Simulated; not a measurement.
In PBE in a plane-wave PAW code, Cu$_{3}$Au in the Cu3Au type structure (Pm-3m) relaxes to a = 3.781 Å. Au has 12 nearest neighbours from 2.67 Å (cuboctahedral); Cu has 12 nearest neighbours from 2.67 Å (cuboctahedral). Against the elements it lies at -0.043 eV/atom, with no fitted shifts.

Electronic character: metallic (no gap). Gap from PBE with spin–orbit coupling: none (metallic).

The bulk modulus is 1410 kbar. The relaxed-ion elastic constants in GPa are C11 = 180, C12 = 123, C44 = 64.5. The elastic constants imply a Debye temperature near 278 K. The highest mode at Γ lies at 205 cm^-1. Bader charges are Au -0.53, Cu +0.18 e.

Measured, for comparison: a (Å) 3.750 [temperature not stated; as given in Niraj K. Nepal, Santosh Adhikari, Jefferson E. Bates et al., Physical review. B. (2019), arXiv:1905.09348] against 3.781; ΔH_f (eV/atom) -0.07 [room temperature; 320 K; as given in Niraj K. Nepal, Santosh Adhikari, Jefferson E. Bates et al., Physical review. B. (2019), arXiv:1905.09348] against -0.04. The calculation is for a static lattice.

The PBE relaxation kept the symmetry of its start; of distortions, only those at the zone centre were tested. No spin polarisation was allowed. As this level gives no gap, shear constants depend on the k-mesh and smearing (Fermi–Dirac, 0.1 eV here). As this level gives no gap, phonon frequencies hold no LO–TO term and depend on the k-mesh and smearing (Fermi–Dirac, 0.1 eV here). The references are the lowest solids computed at this level, not always the standard phases. Spin–orbit coupling is left out wherever it is not named.

Potentials: the later of the program's two PAW sets.
